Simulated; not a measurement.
# CH₆N₂O: single points with varied inputs

Aim: run CH₆N₂O under a spread of inputs, and see what each costs and gives.

The runs use an electronic-structure code, Gaussian basis; the settings change from run to run.

## 1. The relaxed structure

An earlier PBE0-D4 in a triple-zeta def2 set relaxation fixed the geometry.

SMILES `NC(N)O`, 10 atoms, charge 0, spin multiplicity 1.

Atoms are counted from 1 here; the program's logs count them from 0.

Bond lengths: N1–C2 1.430 Å, N1–H5 1.011 Å, N1–H6 1.014 Å, C2–N3 1.431 Å, C2–O4 1.420 Å, C2–H7 1.105 Å, N3–H8 1.010 Å, N3–H9 1.010 Å, O4–H10 0.960 Å. Angles: C2–N1–H5 111.8°, C2–N1–H6 109.2°, H5–N1–H6 109.3°, N1–C2–N3 107.4°, N1–C2–O4 115.8°, N1–C2–H7 106.8°, N3–C2–O4 104.5°, N3–C2–H7 114.6°, O4–C2–H7 108.0°, C2–N3–H8 110.9°, C2–N3–H9 110.3°, H8–N3–H9 110.1°, C2–O4–H10 108.0°.

Geometry (Å):

```xyz
10
charge 0, multiplicity 1
N    -1.21798    0.34446   -0.19191
C     0.12371   -0.14896   -0.17263
N     0.40235   -0.57877    1.16358
O     1.13739    0.80330   -0.45862
H    -1.50079    0.62883   -1.12000
H    -1.29251    1.13465    0.43873
H     0.18161   -0.94770   -0.93415
H     1.34533   -0.93366    1.23824
H    -0.25836   -1.28735    1.44934
H     1.16235    0.93400   -1.40959
```

## 2. RPBE/ANO-RCC-VTZP

Set apart from the defaults: unrestricted orbitals, finite nuclei.

File in.yaml:

```yaml
crystal:
  periodic: [false, false, false]
  atoms:
    - {symbol: N, position_ang: [-1.217981, 0.344460, -0.191909]}
    - {symbol: C, position_ang: [0.123707, -0.148962, -0.172626]}
    - {symbol: N, position_ang: [0.402354, -0.578773, 1.163584]}
    - {symbol: O, position_ang: [1.137389, 0.803303, -0.458622]}
    - {symbol: H, position_ang: [-1.500789, 0.628827, -1.120000]}
    - {symbol: H, position_ang: [-1.292507, 1.134646, 0.438733]}
    - {symbol: H, position_ang: [0.181610, -0.947696, -0.934149]}
    - {symbol: H, position_ang: [1.345326, -0.933656, 1.238239]}
    - {symbol: H, position_ang: [-0.258362, -1.287350, 1.449342]}
    - {symbol: H, position_ang: [1.162353, 0.934000, -1.409591]}
basis:
  gaussian: {orbitals: ANO-RCC-VTZP, nuclear_model: gaussian}
magnetization: {spin_polarized: true, initial_magnetization: 0}
hamiltonian: {xc: {name: RPBE}}
```

Launch:

```sh
$ dft run in.yaml --threads 2 --pin off --events-out ev --progress --plain --max-ram 4352MiB
```

The log of the run:

```text
Functional definition: RPBE
  name "RPBE"
  cite "Hammer, Hansen & Nørskov, Phys. Rev. B 59, 7413 (1999) doi:10.1103/PhysRevB.59.7413"
  cite "Perdew, Burke & Ernzerhof, Phys. Rev. Lett. 77, 3865 (1996) doi:10.1103/PhysRevLett.77.3865"
  parameter kappa = 0.804
  parameter beta = 0.06672455060314922
  exchange = rpbe_x(kappa = kappa, mu = beta*pi^2/3)
  correlation = pbe_c(beta = beta)
1251 factors; their error is unknown
mean field evaluation 1: about -6153.4154 eV, gradient 6.3e1 eV
mean field evaluation 2: about -6057.0430 eV, gradient 1.4e2 eV
mean field evaluation 4: about -6167.6373 eV, gradient 1.2e1 eV
mean field evaluation 8: about -6168.1891 eV, gradient 5.6e-2 eV
mean field evaluation 16: about -6168.1503 eV, gradient 1.6e-4 eV
mean field -6168.15026301 eV, -226.6753412432 hartree, gradient 4.7e-5 eV, S^2 0.000000; 0 other end points of the search recorded, 0 dependent functions left out
reference -6168.15033935 eV, -226.6753440487 hartree; 17, 17 occupied and 187, 187 virtual orbitals, 1251 factors
Total energy: -6168.15033935 eV, -226.6753440487 hartree
Relativity: scalar
```

It took 4.3 s on 2 threads of AMD EPYC 9B14, shared host.

⟨S²⟩ 0.000.

## 3. SPW92/def2-SVP

Options: charge +1, multiplicity 2, a grid of angular degree 11, high accuracy.

in.yaml, as its differences from that of step 2:

```diff
@@ -14,4 +14,7 @@
 basis:
-  gaussian: {orbitals: ANO-RCC-VTZP, nuclear_model: gaussian}
-magnetization: {spin_polarized: true, initial_magnetization: 0}
-hamiltonian: {xc: {name: RPBE}}
+  gaussian: {orbitals: def2-SVP, final_grid: {core_spheres: 5, valence_spheres: 4, degree: 11}}
+total_charge: 1
+magnetization: {spin_polarized: true, initial_magnetization: 1}
+hamiltonian: {xc: {name: SPW92}}
+accuracy: high
+output: {forces: true}
```

The command is unchanged.

The log of the run (excerpt; [...] marks lines left out):

```text
Functional definition: SPW92
  name "SPW92"
  cite "Dirac, Proc. Camb. Phil. Soc. 26, 376 (1930) doi:10.1017/S0305004100016108"
  cite "Slater, Phys. Rev. 81, 385 (1951) doi:10.1103/PhysRev.81.385"
  cite "Perdew & Wang, Phys. Rev. B 45, 13244 (1992) doi:10.1103/PhysRevB.45.13244"
[...]
2123 factors; integrals over basis functions are off by at most 3.3e-9 eV
[...]
mean field -6098.77647643 eV, -224.1259016095 hartree, gradient 2.1e-8 eV, S^2 0.751516; 2 other end points of the search recorded, 0 dependent functions left out
[...]
reference -6098.77647720 eV, -224.1259016379 hartree; 17, 16 occupied and 69, 70 virtual orbitals, 2123 factors
Total energy: -6098.77647720 eV, -224.1259016379 hartree
Atom 0 at    -1.217981     0.344460    -0.191909 Å, force     1.005510     0.007576    -0.235616 eV/Å
Atom 1 at     0.123707    -0.148962    -0.172626 Å, force     1.121221     0.872408     1.442220 eV/Å
Atom 2 at     0.402354    -0.578773     1.163584 Å, force    -0.144171    -0.061732    -2.033620 eV/Å
Atom 3 at     1.137389     0.803303    -0.458622 Å, force    -1.551925    -0.641299     1.292971 eV/Å
Atom 4 at    -1.500789     0.628827    -1.120000 Å, force    -0.719432     0.068688    -0.923054 eV/Å
Atom 5 at    -1.292507     1.134646     0.438733 Å, force    -0.344133     0.794861     0.772984 eV/Å
Atom 6 at     0.181610    -0.947696    -0.934149 Å, force     0.293146    -0.781452    -0.328578 eV/Å
Atom 7 at     1.345326    -0.933656     1.238239 Å, force     1.108463    -0.175973     0.351431 eV/Å
Atom 8 at    -0.258362    -1.287350     1.449342 Å, force    -1.010369    -0.456230     0.997715 eV/Å
Atom 9 at     1.162353     0.934000    -1.409591 Å, force     0.241689     0.373153    -1.336452 eV/Å
Dipole moment:    -0.189822    -0.253192    -0.303713 e Å
```

Wall time 2.1 s (2 threads of AMD EPYC 9B14, shared host).

Largest force 2.119 eV/Å, ⟨S²⟩ 0.752.

## 4. wB97X-V/cc-pVTZ-DK

Set apart from the defaults: a point charge of 0.50 e beside it.

in.yaml, as its differences from that of step 3:

```diff
@@ -14,7 +14,3 @@
 basis:
-  gaussian: {orbitals: def2-SVP, final_grid: {core_spheres: 5, valence_spheres: 4, degree: 11}}
-total_charge: 1
-magnetization: {spin_polarized: true, initial_magnetization: 1}
-hamiltonian: {xc: {name: SPW92}}
-accuracy: high
-output: {forces: true}
+  gaussian: {orbitals: cc-pVTZ-DK, point_charges: [{charge: 0.50, position_ang: [5.043, -0.827, -0.932]}]}
+hamiltonian: {xc: {name: wB97X-V}}
```

Launched as before.

The log of the run (excerpt; [...] marks lines left out):

```text
Functional definition: wB97X-V
  name "wB97X-V"
  cite "Mardirossian & Head-Gordon, Phys. Chem. Chem. Phys. 16, 9904 (2014) doi:10.1039/C3CP54374A"
  cite "Becke, J. Chem. Phys. 107, 8554 (1997) doi:10.1063/1.475007"
  cite "Vydrov & Van Voorhis, J. Chem. Phys. 133, 244103 (2010) doi:10.1063/1.3521275"
[...]
      + integral(e_c_pw_opposite_spin*poly(b97_u_opposite, cos0, cos1)) + vv10(b, c)
1048 factors; their error is unknown
246 factors; integrals over basis functions are off by at most 8.0e-6 eV
[...]
mean field -6165.67524355 eV, -226.5843859555 hartree, gradient 2.0e-5 eV, S^2 0.000000; 0 other end points of the search recorded, 0 dependent functions left out
reference -6165.67524186 eV, -226.5843858934 hartree; 17, 17 occupied and 187, 187 virtual orbitals, 1048 factors
Total energy: -6165.67524186 eV, -226.5843858934 hartree
Relativity: scalar
```

It took 4.3 s on 2 threads of AMD EPYC 9B14, shared host.

## 5. B97M-V/cc-pVTZ

Options: charge -1, multiplicity 2, atoms shaken by 0.15 Å, a grid of angular degree 23.

File in.yaml:

```yaml
crystal:
  periodic: [false, false, false]
  atoms:
    - {symbol: N, position_ang: [-0.994840, 0.394831, -0.111663]}
    - {symbol: C, position_ang: [0.130965, -0.033420, -0.039923]}
    - {symbol: N, position_ang: [0.645568, -0.472216, 1.079419]}
    - {symbol: O, position_ang: [0.896294, 0.843382, -0.480481]}
    - {symbol: H, position_ang: [-1.355688, 0.398888, -1.268516]}
    - {symbol: H, position_ang: [-1.264503, 1.110773, 0.453256]}
    - {symbol: H, position_ang: [0.013628, -0.856370, -0.972331]}
    - {symbol: H, position_ang: [1.428775, -0.969465, 1.087096]}
    - {symbol: H, position_ang: [-0.350582, -1.208083, 1.386818]}
    - {symbol: H, position_ang: [1.257686, 1.026620, -1.433282]}
basis:
  gaussian: {orbitals: cc-pVTZ, final_grid: {core_spheres: 8, valence_spheres: 7, degree: 23}}
total_charge: -1
magnetization: {spin_polarized: true, initial_magnetization: 1}
hamiltonian: {xc: {name: B97M-V}}
output: {forces: true}
```

The command is unchanged.

The log of the run (excerpt; [...] marks lines left out):

```text
Functional definition: B97M-V
  name "B97M-V"
  cite "Mardirossian & Head-Gordon, J. Chem. Phys. 142, 074111 (2015) doi:10.1063/1.4907719"
  cite "Becke, J. Chem. Phys. 107, 8554 (1997) doi:10.1063/1.475007"
  cite "Vydrov & Van Voorhis, J. Chem. Phys. 133, 244103 (2010) doi:10.1063/1.3521275"
  # Of w^i u^j: cxij and so on, Table III.
[...]
  gx(w, u) = cx00 + cx01*u + cx02*u^2 + (cx10 + cx11*u)*w
  gss(w, u) = css00 + css02*u^2 + css10*w + (css32*w^3 + css42*w^4)*u^2
  gos(w, u) = cos00 + cos01*u + cos03*u^3 + cos10*w + cos32*w^3*u^2
[...]
      + integral(e_c_pw_mod_opposite_spin*gos(b97_w_opposite, b97_u_opposite)) + vv10(b, c)
1041 factors; their error is unknown
[...]
mean field -6155.48244513 eV, -226.2098075228 hartree, gradient 5.0e-5 eV, S^2 0.752050; 1 other end points of the search recorded, 0 dependent functions left out
[...]
Atom 0 at    -0.994840     0.394831    -0.111663 Å, force   -15.798460     0.612844    -3.108480 eV/Å
Atom 1 at     0.130965    -0.033420    -0.039923 Å, force     5.721635    -7.881128    -6.345186 eV/Å
Atom 2 at     0.645568    -0.472216     1.079419 Å, force    -7.194519    -1.539306     6.994696 eV/Å
Atom 3 at     0.896294     0.843382    -0.480481 Å, force    10.362070     8.709578    -3.733757 eV/Å
Atom 4 at    -1.355688     0.398888    -1.268516 Å, force     0.664097     0.539706     3.461414 eV/Å
Atom 5 at    -1.264503     1.110773     0.453256 Å, force    -0.822590     2.727991     1.290781 eV/Å
Atom 6 at     0.013628    -0.856370    -0.972331 Å, force     1.039951    -0.355785     1.083983 eV/Å
Atom 7 at     1.428775    -0.969465     1.087096 Å, force     4.152344    -2.699535    -0.707401 eV/Å
Atom 8 at    -0.350582    -1.208083     1.386818 Å, force     3.280975     1.397644    -0.121452 eV/Å
Atom 9 at     1.257686     1.026620    -1.433282 Å, force    -1.405504    -1.512008     1.185403 eV/Å
Dipole moment:     0.105488     0.238737     0.240988 e Å
```

Wall time 6 s (2 threads of AMD EPYC 9B14, shared host).

Largest force 16.113 eV/Å, ⟨S²⟩ 0.752.

## 6. revPBE0/x2c-TZVPPall

Options: coordinates scaled by 1.25, D3(BJ) dispersion, relativity set to scalar, high accuracy, the search for lower states set to off.

File in.yaml:

```yaml
crystal:
  periodic: [false, false, false]
  atoms:
    - {symbol: N, position_ang: [-1.522476, 0.430576, -0.239886]}
    - {symbol: C, position_ang: [0.154633, -0.186203, -0.215782]}
    - {symbol: N, position_ang: [0.502943, -0.723466, 1.454479]}
    - {symbol: O, position_ang: [1.421737, 1.004128, -0.573277]}
    - {symbol: H, position_ang: [-1.875986, 0.786034, -1.400001]}
    - {symbol: H, position_ang: [-1.615634, 1.418307, 0.548416]}
    - {symbol: H, position_ang: [0.227012, -1.184619, -1.167687]}
    - {symbol: H, position_ang: [1.681657, -1.167070, 1.547799]}
    - {symbol: H, position_ang: [-0.322952, -1.609188, 1.811677]}
    - {symbol: H, position_ang: [1.452941, 1.167501, -1.761989]}
basis:
  gaussian: {orbitals: x2c-TZVPPall}
hamiltonian: {xc: {name: revPBE0}, dispersion: d3bj, pseudopotentials: {relativity: scalar}}
accuracy: high
scf: {lower_state_search: off}
```

The command is unchanged.

The log of the run (excerpt; [...] marks lines left out):

```text
Functional definition: revPBE0
  name "revPBE0"
  cite "Zhang & Yang, Phys. Rev. Lett. 80, 890 (1998) doi:10.1103/PhysRevLett.80.890"
  cite "Adamo & Barone, J. Chem. Phys. 110, 6158 (1999) doi:10.1063/1.478522"
  cite "Perdew, Burke & Ernzerhof, Phys. Rev. Lett. 77, 3865 (1996) doi:10.1103/PhysRevLett.77.3865"
[...]
3803 factors; integrals over basis functions are off by at most 3.6e-8 eV
[...]
mean field -6155.81343854 eV, -226.2219713062 hartree, gradient 3.7e-8 eV, S^2 0.000000; 0 other end points of the search recorded, 0 dependent functions left out
reference -6155.81344233 eV, -226.2219714454 hartree; 17, 17 occupied and 191, 191 virtual orbitals, 3803 factors
Total energy: -6156.13469918 eV, -226.2337774169 hartree
Relativity: scalar
Checks for a lower state left out: stability, starts, cluster_reference, orbital_swaps, neighbouring_geometries, increment
```

Run time: 8.5 s. Hardware: 2 threads of AMD EPYC 9B14, shared host; peak memory 1.1 GiB.

(Continued in part 2 of 2.)
